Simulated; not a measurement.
# BH₃Cl (doublet): HSE06, B2PLYP, RPA-PBE over a scan of the distance B1–H4 along a hydrogen transfer, cc-pVDZ, part 2 of 3

Gaussian basis; cc-pVDZ, all electrons in the functionals, frozen cores in the correlation of double hybrids and RPA. The steps go on from the part before.

## (11) B2PLYP, 1.110 Å

in.yaml reads:

```yaml
crystal:
  periodic: [false, false, false]
  atoms:
    - {symbol: B, position_ang: [-2.359054, 0.000000, 0.000000]}
    - {symbol: H, position_ang: [-2.955787, 1.033571, 0.000000]}
    - {symbol: H, position_ang: [-2.955787, -1.033571, 0.000000]}
    - {symbol: H, position_ang: [-1.249054, 0.000000, 0.000000]}
    - {symbol: Cl, position_ang: [0.922946, 0.000000, 0.000000]}
basis:
  gaussian: {orbitals: cc-pVDZ}
magnetization: {spin_polarized: true, initial_magnetization: 1}
hamiltonian: {xc: {name: B2PLYP}}
correlation: {electrons: outside_noble_gas}
```

Launch:

```bash
dft run in.yaml --threads 1 --pin off --events-out ev --progress --plain --max-ram 2393MiB
```

The program printed (excerpt; [...] marks lines left out):

```text
Functional definition: B2PLYP
  name "B2PLYP"
  cite "Grimme, J. Chem. Phys. 124, 034108 (2006) doi:10.1063/1.2148954"
  cite "Becke, Phys. Rev. A 38, 3098 (1988) doi:10.1103/PhysRevA.38.3098"
  cite "Lee, Yang & Parr, Phys. Rev. B 37, 785 (1988) doi:10.1103/PhysRevB.37.785"
[...]
453 factors; integrals over basis functions are off by at most 1.1e-3 eV
[...]
mean field -13238.04854193 eV, -486.4893108444 hartree, gradient 6.5e-6 eV, S^2 0.754126; 4 other end points of the search recorded, 0 dependent functions left out
6 core orbitals not correlated: weight in the atoms' cores, before any rotation towards them, 1.000 or more for the frozen orbitals, at most 0.000 for the correlated occupied ones
reference -13238.04867564 eV, -486.4893157582 hartree; 7, 6 occupied and 34, 35 virtual orbitals, 453 factors
second order -6.83851610 eV of doubles, -0.00000000 eV of singles
Total energy: -13239.89507499 eV, -486.5571696827 hartree
```

Run time: 2.3 s. Hardware: 1 thread of Arm Neoverse V2, shared host.

From the report: ⟨S²⟩ of the determinant 0.754 (pure doublet: 0.75).

## (12) B2PLYP, 1.194 Å

in.yaml reads:

```yaml
crystal:
  periodic: [false, false, false]
  atoms:
    - {symbol: B, position_ang: [-2.360761, 0.000000, 0.000000]}
    - {symbol: H, position_ang: [-2.957494, 1.033571, 0.000000]}
    - {symbol: H, position_ang: [-2.957494, -1.033571, 0.000000]}
    - {symbol: H, position_ang: [-1.167295, 0.000000, 0.000000]}
    - {symbol: Cl, position_ang: [0.921239, 0.000000, 0.000000]}
basis:
  gaussian: {orbitals: cc-pVDZ}
magnetization: {spin_polarized: true, initial_magnetization: 1}
hamiltonian: {xc: {name: B2PLYP}}
correlation: {electrons: outside_noble_gas}
```

Launched as before.

The program printed (excerpt; [...] marks lines left out):

```text
Functional definition: B2PLYP
  name "B2PLYP"
  cite "Grimme, J. Chem. Phys. 124, 034108 (2006) doi:10.1063/1.2148954"
  cite "Becke, Phys. Rev. A 38, 3098 (1988) doi:10.1103/PhysRevA.38.3098"
  cite "Lee, Yang & Parr, Phys. Rev. B 37, 785 (1988) doi:10.1103/PhysRevB.37.785"
[...]
453 factors; integrals over basis functions are off by at most 1.2e-3 eV
[...]
mean field -13238.17363498 eV, -486.4939079292 hartree, gradient 2.1e-6 eV, S^2 0.754954; 4 other end points of the search recorded, 0 dependent functions left out
6 core orbitals not correlated: weight in the atoms' cores, before any rotation towards them, 1.000 or more for the frozen orbitals, at most 0.000 for the correlated occupied ones
reference -13238.17376823 eV, -486.4939128259 hartree; 7, 6 occupied and 34, 35 virtual orbitals, 453 factors
second order -6.91429490 eV of doubles, -0.00000000 eV of singles
Total energy: -13240.04062785 eV, -486.5625186517 hartree
```

Wall time 2.1 s (1 thread of Arm Neoverse V2, shared host).

From the report: ⟨S²⟩ of the determinant 0.755 (pure doublet: 0.75).

## (13) B2PLYP, 1.299 Å

in.yaml reads:

```yaml
crystal:
  periodic: [false, false, false]
  atoms:
    - {symbol: B, position_ang: [-2.362919, 0.000000, 0.000000]}
    - {symbol: H, position_ang: [-2.959652, 1.033571, 0.000000]}
    - {symbol: H, position_ang: [-2.959652, -1.033571, 0.000000]}
    - {symbol: H, position_ang: [-1.063919, 0.000000, 0.000000]}
    - {symbol: Cl, position_ang: [0.919081, 0.000000, 0.000000]}
basis:
  gaussian: {orbitals: cc-pVDZ}
magnetization: {spin_polarized: true, initial_magnetization: 1}
hamiltonian: {xc: {name: B2PLYP}}
correlation: {electrons: outside_noble_gas}
```

Same command.

The program printed (excerpt; [...] marks lines left out):

```text
Functional definition: B2PLYP
  name "B2PLYP"
  cite "Grimme, J. Chem. Phys. 124, 034108 (2006) doi:10.1063/1.2148954"
  cite "Becke, Phys. Rev. A 38, 3098 (1988) doi:10.1103/PhysRevA.38.3098"
  cite "Lee, Yang & Parr, Phys. Rev. B 37, 785 (1988) doi:10.1103/PhysRevB.37.785"
[...]
453 factors; integrals over basis functions are off by at most 1.5e-3 eV
[...]
mean field -13238.10880563 eV, -486.4915254946 hartree, gradient 3.8e-6 eV, S^2 0.757106; 4 other end points of the search recorded, 0 dependent functions left out
6 core orbitals not correlated: weight in the atoms' cores, before any rotation towards them, 1.000 or more for the frozen orbitals, at most 0.000 for the correlated occupied ones
reference -13238.10893816 eV, -486.4915303649 hartree; 7, 6 occupied and 34, 35 virtual orbitals, 453 factors
second order -7.02952361 eV of doubles, -0.00000000 eV of singles
Total energy: -13240.00690954 eV, -486.5612795264 hartree
```

It took 2 s on 1 thread of Arm Neoverse V2, shared host.

From the report: ⟨S²⟩ of the determinant 0.757 (pure doublet: 0.75).

From 1.194 Å: +3.3 kJ/mol.

## (14) B2PLYP, 1.404 Å

in.yaml reads:

```yaml
crystal:
  periodic: [false, false, false]
  atoms:
    - {symbol: B, position_ang: [-2.365066, 0.000000, 0.000000]}
    - {symbol: H, position_ang: [-2.961799, 1.033571, 0.000000]}
    - {symbol: H, position_ang: [-2.961799, -1.033571, 0.000000]}
    - {symbol: H, position_ang: [-0.961066, 0.000000, 0.000000]}
    - {symbol: Cl, position_ang: [0.916934, 0.000000, 0.000000]}
basis:
  gaussian: {orbitals: cc-pVDZ}
magnetization: {spin_polarized: true, initial_magnetization: 1}
hamiltonian: {xc: {name: B2PLYP}}
correlation: {electrons: outside_noble_gas}
```

Same command.

The program printed (excerpt; [...] marks lines left out):

```text
Functional definition: B2PLYP
  name "B2PLYP"
  cite "Grimme, J. Chem. Phys. 124, 034108 (2006) doi:10.1063/1.2148954"
  cite "Becke, Phys. Rev. A 38, 3098 (1988) doi:10.1103/PhysRevA.38.3098"
  cite "Lee, Yang & Parr, Phys. Rev. B 37, 785 (1988) doi:10.1103/PhysRevB.37.785"
[...]
455 factors; integrals over basis functions are off by at most 1.7e-3 eV
[...]
mean field -13237.92628937 eV, -486.4848181455 hartree, gradient 6.1e-6 eV, S^2 0.761266; 4 other end points of the search recorded, 0 dependent functions left out
6 core orbitals not correlated: weight in the atoms' cores, before any rotation towards them, 1.000 or more for the frozen orbitals, at most 0.000 for the correlated occupied ones
reference -13237.92642117 eV, -486.4848229893 hartree; 7, 6 occupied and 34, 35 virtual orbitals, 455 factors
second order -7.15586026 eV of doubles, -0.00000000 eV of singles
Total energy: -13239.85850344 eV, -486.5558257030 hartree
```

Wall time 2 s (1 thread of Arm Neoverse V2, shared host).

From the report: ⟨S²⟩ of the determinant 0.761 (pure doublet: 0.75).

From 1.194 Å: +17.6 kJ/mol.

## (15) B2PLYP, 1.510 Å

in.yaml reads:

```yaml
crystal:
  periodic: [false, false, false]
  atoms:
    - {symbol: B, position_ang: [-2.367234, 0.000000, 0.000000]}
    - {symbol: H, position_ang: [-2.963967, 1.033571, 0.000000]}
    - {symbol: H, position_ang: [-2.963967, -1.033571, 0.000000]}
    - {symbol: H, position_ang: [-0.857234, 0.000000, 0.000000]}
    - {symbol: Cl, position_ang: [0.914766, 0.000000, 0.000000]}
basis:
  gaussian: {orbitals: cc-pVDZ}
magnetization: {spin_polarized: true, initial_magnetization: 1}
hamiltonian: {xc: {name: B2PLYP}}
correlation: {electrons: outside_noble_gas}
```

The command is unchanged.

The program printed (excerpt; [...] marks lines left out):

```text
Functional definition: B2PLYP
  name "B2PLYP"
  cite "Grimme, J. Chem. Phys. 124, 034108 (2006) doi:10.1063/1.2148954"
  cite "Becke, Phys. Rev. A 38, 3098 (1988) doi:10.1103/PhysRevA.38.3098"
  cite "Lee, Yang & Parr, Phys. Rev. B 37, 785 (1988) doi:10.1103/PhysRevB.37.785"
[...]
456 factors; integrals over basis functions are off by at most 1.7e-3 eV
[...]
mean field -13237.73367130 eV, -486.4777395622 hartree, gradient 7.0e-6 eV, S^2 0.767063; 4 other end points of the search recorded, 0 dependent functions left out
6 core orbitals not correlated: weight in the atoms' cores, before any rotation towards them, 1.000 or more for the frozen orbitals, at most 0.000 for the correlated occupied ones
reference -13237.73380262 eV, -486.4777443882 hartree; 7, 6 occupied and 34, 35 virtual orbitals, 456 factors
second order -7.27310673 eV of doubles, -0.00000000 eV of singles
Total energy: -13239.69754144 eV, -486.5499104587 hartree
```

It took 1.8 s on 1 thread of Arm Neoverse V2, shared host.

From the report: ⟨S²⟩ of the determinant 0.767 (pure doublet: 0.75).

From 1.194 Å: +33.1 kJ/mol.

## (16) B2PLYP, 1.615 Å

in.yaml reads:

```yaml
crystal:
  periodic: [false, false, false]
  atoms:
    - {symbol: B, position_ang: [-2.369381, 0.000000, 0.000000]}
    - {symbol: H, position_ang: [-2.966114, 1.033571, 0.000000]}
    - {symbol: H, position_ang: [-2.966114, -1.033571, 0.000000]}
    - {symbol: H, position_ang: [-0.754381, 0.000000, 0.000000]}
    - {symbol: Cl, position_ang: [0.912619, 0.000000, 0.000000]}
basis:
  gaussian: {orbitals: cc-pVDZ}
magnetization: {spin_polarized: true, initial_magnetization: 1}
hamiltonian: {xc: {name: B2PLYP}}
correlation: {electrons: outside_noble_gas}
```

Same command.

The program printed (excerpt; [...] marks lines left out):

```text
Functional definition: B2PLYP
  name "B2PLYP"
  cite "Grimme, J. Chem. Phys. 124, 034108 (2006) doi:10.1063/1.2148954"
  cite "Becke, Phys. Rev. A 38, 3098 (1988) doi:10.1103/PhysRevA.38.3098"
  cite "Lee, Yang & Parr, Phys. Rev. B 37, 785 (1988) doi:10.1103/PhysRevB.37.785"
[...]
458 factors; integrals over basis functions are off by at most 1.4e-3 eV
[...]
mean field -13237.62150688 eV, -486.4736175959 hartree, gradient 6.5e-6 eV, S^2 0.769977; 0 other end points of the search recorded, 0 dependent functions left out
6 core orbitals not correlated: weight in the atoms' cores, before any rotation towards them, 1.000 or more for the frozen orbitals, at most 0.000 for the correlated occupied ones
reference -13237.62163826 eV, -486.4736224239 hartree; 7, 6 occupied and 34, 35 virtual orbitals, 458 factors
second order -7.35219306 eV of doubles, -0.00000000 eV of singles
Total energy: -13239.60673039 eV, -486.5465732140 hartree
```

Wall time 1.4 s (1 thread of Arm Neoverse V2, shared host).

From the report: ⟨S²⟩ of the determinant 0.770 (pure doublet: 0.75).

From 1.194 Å: +41.9 kJ/mol.

## (17) B2PLYP, 1.721 Å

in.yaml reads:

```yaml
crystal:
  periodic: [false, false, false]
  atoms:
    - {symbol: B, position_ang: [-2.371549, 0.000000, 0.000000]}
    - {symbol: H, position_ang: [-2.968282, 1.033571, 0.000000]}
    - {symbol: H, position_ang: [-2.968282, -1.033571, 0.000000]}
    - {symbol: H, position_ang: [-0.650549, 0.000000, 0.000000]}
    - {symbol: Cl, position_ang: [0.910451, 0.000000, 0.000000]}
basis:
  gaussian: {orbitals: cc-pVDZ}
magnetization: {spin_polarized: true, initial_magnetization: 1}
hamiltonian: {xc: {name: B2PLYP}}
correlation: {electrons: outside_noble_gas}
```

Launched as before.

The program printed (excerpt; [...] marks lines left out):

```text
Functional definition: B2PLYP
  name "B2PLYP"
  cite "Grimme, J. Chem. Phys. 124, 034108 (2006) doi:10.1063/1.2148954"
  cite "Becke, Phys. Rev. A 38, 3098 (1988) doi:10.1103/PhysRevA.38.3098"
  cite "Lee, Yang & Parr, Phys. Rev. B 37, 785 (1988) doi:10.1103/PhysRevB.37.785"
[...]
458 factors; integrals over basis functions are off by at most 1.5e-3 eV
[...]
mean field -13237.63255215 eV, -486.4740235018 hartree, gradient 5.4e-6 eV, S^2 0.765861; 0 other end points of the search recorded, 0 dependent functions left out
6 core orbitals not correlated: weight in the atoms' cores, before any rotation towards them, 1.000 or more for the frozen orbitals, at most 0.000 for the correlated occupied ones
reference -13237.63268419 eV, -486.4740283543 hartree; 7, 6 occupied and 34, 35 virtual orbitals, 458 factors
second order -7.37493935 eV of doubles, -0.00000000 eV of singles
Total energy: -13239.62391781 eV, -486.5472048403 hartree
```

Run time: 1.4 s. Hardware: 1 thread of Arm Neoverse V2, shared host.

From the report: ⟨S²⟩ of the determinant 0.766 (pure doublet: 0.75).

From 1.194 Å: +40.2 kJ/mol.

## (18) B2PLYP, 1.826 Å

in.yaml reads:

```yaml
crystal:
  periodic: [false, false, false]
  atoms:
    - {symbol: B, position_ang: [-2.373696, 0.000000, 0.000000]}
    - {symbol: H, position_ang: [-2.970429, 1.033571, 0.000000]}
    - {symbol: H, position_ang: [-2.970429, -1.033571, 0.000000]}
    - {symbol: H, position_ang: [-0.547696, 0.000000, 0.000000]}
    - {symbol: Cl, position_ang: [0.908304, 0.000000, 0.000000]}
basis:
  gaussian: {orbitals: cc-pVDZ}
magnetization: {spin_polarized: true, initial_magnetization: 1}
hamiltonian: {xc: {name: B2PLYP}}
correlation: {electrons: outside_noble_gas}
```

Launched as before.

The program printed (excerpt; [...] marks lines left out):

```text
Functional definition: B2PLYP
  name "B2PLYP"
  cite "Grimme, J. Chem. Phys. 124, 034108 (2006) doi:10.1063/1.2148954"
  cite "Becke, Phys. Rev. A 38, 3098 (1988) doi:10.1103/PhysRevA.38.3098"
  cite "Lee, Yang & Parr, Phys. Rev. B 37, 785 (1988) doi:10.1103/PhysRevB.37.785"
[...]
456 factors; integrals over basis functions are off by at most 1.9e-3 eV
[...]
mean field -13237.73803689 eV, -486.4778999948 hartree, gradient 3.3e-6 eV, S^2 0.759032; 0 other end points of the search recorded, 0 dependent functions left out
6 core orbitals not correlated: weight in the atoms' cores, before any rotation towards them, 1.000 or more for the frozen orbitals, at most 0.000 for the correlated occupied ones
reference -13237.73816990 eV, -486.4779048825 hartree; 7, 6 occupied and 34, 35 virtual orbitals, 456 factors
second order -7.33791195 eV of doubles, -0.00000000 eV of singles
Total energy: -13239.71940612 eV, -486.5507139709 hartree
```

Wall time 1.4 s (1 thread of Arm Neoverse V2, shared host).

From the report: ⟨S²⟩ of the determinant 0.759 (pure doublet: 0.75).

From 1.194 Å: +31.0 kJ/mol.

## (19) B2PLYP, 1.932 Å

in.yaml reads:

```yaml
crystal:
  periodic: [false, false, false]
  atoms:
    - {symbol: B, position_ang: [-2.375864, 0.000000, 0.000000]}
    - {symbol: H, position_ang: [-2.972597, 1.033571, 0.000000]}
    - {symbol: H, position_ang: [-2.972597, -1.033571, 0.000000]}
    - {symbol: H, position_ang: [-0.443864, 0.000000, 0.000000]}
    - {symbol: Cl, position_ang: [0.906136, 0.000000, 0.000000]}
basis:
  gaussian: {orbitals: cc-pVDZ}
magnetization: {spin_polarized: true, initial_magnetization: 1}
hamiltonian: {xc: {name: B2PLYP}}
correlation: {electrons: outside_noble_gas}
```

Launched as before.

The program printed (excerpt; [...] marks lines left out):

```text
Functional definition: B2PLYP
  name "B2PLYP"
  cite "Grimme, J. Chem. Phys. 124, 034108 (2006) doi:10.1063/1.2148954"
  cite "Becke, Phys. Rev. A 38, 3098 (1988) doi:10.1103/PhysRevA.38.3098"
  cite "Lee, Yang & Parr, Phys. Rev. B 37, 785 (1988) doi:10.1103/PhysRevB.37.785"
[...]
459 factors; integrals over basis functions are off by at most 1.8e-3 eV
[...]
mean field -13237.83560693 eV, -486.4814856274 hartree, gradient 3.9e-6 eV, S^2 0.754564; 0 other end points of the search recorded, 0 dependent functions left out
6 core orbitals not correlated: weight in the atoms' cores, before any rotation towards them, 1.000 or more for the frozen orbitals, at most 0.000 for the correlated occupied ones
reference -13237.83574084 eV, -486.4814905486 hartree; 7, 6 occupied and 34, 35 virtual orbitals, 459 factors
second order -7.26194174 eV of doubles, -0.00000000 eV of singles
Total energy: -13239.79646511 eV, -486.5535458364 hartree
```

It took 1.3 s on 1 thread of Arm Neoverse V2, shared host.

From the report: ⟨S²⟩ of the determinant 0.755 (pure doublet: 0.75).

From 1.194 Å: +23.6 kJ/mol.

(Part 2 of 3 ends here.)
